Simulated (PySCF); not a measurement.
# `CCCCO`: ΔSCF against reference XPS values

Measured values to reproduce (core binding energies): C 1s of C4 292.03 eV [1]; O 1s of O5 538.58 eV [1]. Sources and the comparison follow the method.

Compound: C₄H₁₀O.
Geometry (PBE0-D3(BJ)/def2-TZVP, Å), atoms numbered from 1 in this order:
```xyz
15
C4H10O angstrom
C      1.9146    0.7988   -0.2610
C      0.4143    0.6463   -0.4418
C     -0.0849   -0.7460   -0.0888
C     -1.5717   -0.9393   -0.3169
O     -2.3792   -0.1297    0.5144
H      2.2057    0.6051    0.7748
H      2.4589    0.0921   -0.8934
H      2.2512    1.8052   -0.5192
H     -0.0947    1.3894    0.1833
H      0.1431    0.8745   -1.4799
H      0.4542   -1.4872   -0.6914
H      0.1441   -0.9651    0.9601
H     -1.8538   -1.9690   -0.0865
H     -1.8107   -0.7660   -1.3768
H     -2.2355    0.7881    0.2727
```

Method used: delta-SCF UKS SCAN, pcX-3 on the ionised atom, pcseg-2 elsewhere, spin-free X2C (PySCF 2.14.0). Each binding energy is the total energy of the core-ionised species, with the hole localised on one atom, minus that of the ground state; both are solved self-consistently, so orbital relaxation is included.

```json
{"atom": "C4", "environment": "carbinol carbon (C–OH)", "level": "C 1s", "this calculation (eV)": "291.95", "reference (eV)": "292.03", "difference (eV)": "-0.08", "source": "[1]"}
{"atom": "O5", "environment": "alcohol oxygen", "level": "O 1s", "this calculation (eV)": "538.52", "reference (eV)": "538.58", "difference (eV)": "-0.06", "source": "[1]"}
```

[1] measured, gas; Abu-samha, Wang, Carroll, Saethre, Boerve, Phys. Chem. Chem. Phys. 2026 (oxygen 1s photoelectron spectroscopy of gaseous alcohols) Note: vertical.

Problem. How far is it from the measured entries?

Solution. Over the 2 different measured values (2 distinct lines) the mean signed difference is -0.07 eV, the mean unsigned one 0.07 eV and the largest 0.08 eV. The calculation is vertical and has no vibrational structure, and measured positions depend on the energy calibration.

Problem. What does the calculation give for the levels without a reference value here?

Solution. C1 C 1s 290.56 eV; C2 C 1s 290.62 eV; C3 C 1s 290.44 eV.

The listed C 1s values span 1.51 eV, from C3 (bonded to 2 C and 2 H) to C4 (bonded to O, C and 2 H). Summing the Pauling electronegativity differences to the bonded atoms, each weighted by its formal bond order, gives -0.70 for the lowest site and +0.19 for the highest; no listed site has a larger sum than the highest. The smallest sum, -1.05, belongs to C1, 0.12 eV above the lowest.

Isolated species at its PBE0-D3(BJ)/def2-TZVP geometry (one conformer only).

The run took 2.7 min wall, 6.2 min CPU on 2 threads of an Intel Xeon at 2.70 GHz (shared host), and the process peaked at 1.9 GiB of memory.
